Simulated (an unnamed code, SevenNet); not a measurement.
**How well does each level of theory give the formation enthalpy of tetradymite Sb2Te3?**

Reference value: -0.117 ± 0.003 eV/atom (measured, 298 K, copied from a table, unchecked, no zero-point or thermal correction; as tabulated in Wang et al. (2021), doi:10.1038/s41598-021-94550-5).

| level (code) | value (eV/atom) | difference (eV/atom) |
|---|---|---|
| SevenNet-0 | -0.158 | -0.041 |
| LDA (unnamed code) | -0.119 | -0.002 |
| PBE (unnamed code) | -0.130 | -0.013 |
| PBEsol (unnamed code) | -0.123 | -0.006 |
| revPBE (unnamed code) | -0.146 | -0.029 |
| RPBE (unnamed code) | -0.135 | -0.018 |
| PBE-D3(BJ) (unnamed code) | -0.127 | -0.010 |
| PBEsol-D3(BJ) (unnamed code) | -0.117 | 0.000 |
| rVV10 (unnamed code) | -0.122 | -0.005 |
| r²SCAN (unnamed code) | -0.132 | -0.015 |
| r²SCAN+rVV10 (unnamed code) | -0.133 | -0.016 |
| HSE06 (unnamed code) | -0.125 | -0.008 |

The reference is too small against the doubts on it for a ranking.

The reference isn't brought to a static lattice, while the calculations are for one, so the differences are not the levels' errors alone.  Density-functional levels without +SOC have no spin–orbit coupling, which shifts binding energies of heavy elements. LDA: LDA has no dispersion term either, though it tends to give short spacings of layers, chains or molecules. PBE, revPBE, RPBE, r²SCAN: for a layered or molecular solid the relaxed cell lies over 5 % above the published volume, where the minimum can be shallow. PBE, revPBE, RPBE, r²SCAN: an element that serves as reference has a cell well above its measured volume. RPBE all but pulls the layers and chains apart: its relaxed cells have 43 Å3/atom for Sb2Te3 and 70 Å3/atom for tellurium, against 34 and 35 Å3/atom under PBE. revPBE also drives the layers of Sb2Te3 far apart. These two levels' values therefore say little about the real crystals. PBE, PBEsol, revPBE, RPBE, r²SCAN, HSE06: the cell comes from a level without a dispersion term, which matters for the spacing of layers, chains or molecules. Each level is taken at its own relaxed cell. Cutoffs and k meshes differ between the levels. The unnamed code's density-functional and Hartree–Fock values are scalar-relativistic unless marked +SOC, with PAW data made under PBE.

Machine-learned potentials (SevenNet-0) are trained on DFT data: a solid inside that data is no test of them.

Differences are worked out from the printed values.

The unnamed code is a program for electronic structure.
